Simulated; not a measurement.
GePt in space group Pnma (No. 62; Pt on 4c, Ge on 4c), plane-wave PAW r²SCAN, all energies at zero smearing, with the estimated change up to a 700 eV cutoff added, with one set of potentials and settings (totals compare only within such a set). Cell of 8 atoms (4 Pt, 4 Ge): -67362.552 eV.

| element | reference phase | E (eV/atom) |
|---|---|---|
| Pt | Fm-3m, 1 atoms in the cell | -12536.7848 |
| Ge | Fd-3m, 2 atoms in the cell | -4302.9041 |

Formation energy per atom, worked out: (-67362.552 − 4×(-12536.7848) − 4×(-4302.9041))/8 = -0.475 eV/atom (-46 kJ per mol of atoms), at 0 K, without zero-point energy or fitted corrections.

Measured, for comparison: ΔH_f (eV/atom) -0.47 [room temperature; 298 K; as given in Amanda Wang, Ryan Kingsbury, Matthew McDermott et al., Scientific Reports (2021), doi:10.1038/s41598-021-94550-5] against -0.47. The calculation is for a static lattice.

The cell was relaxed with r²SCAN under the symmetry of its start. No spin polarisation was allowed. The references are the lowest solids computed at this level, not always the standard phases. Scalar-relativistic: spin–orbit coupling is off unless named, which matters more the heavier the elements.

Potentials: the later of the program's two PAW sets.
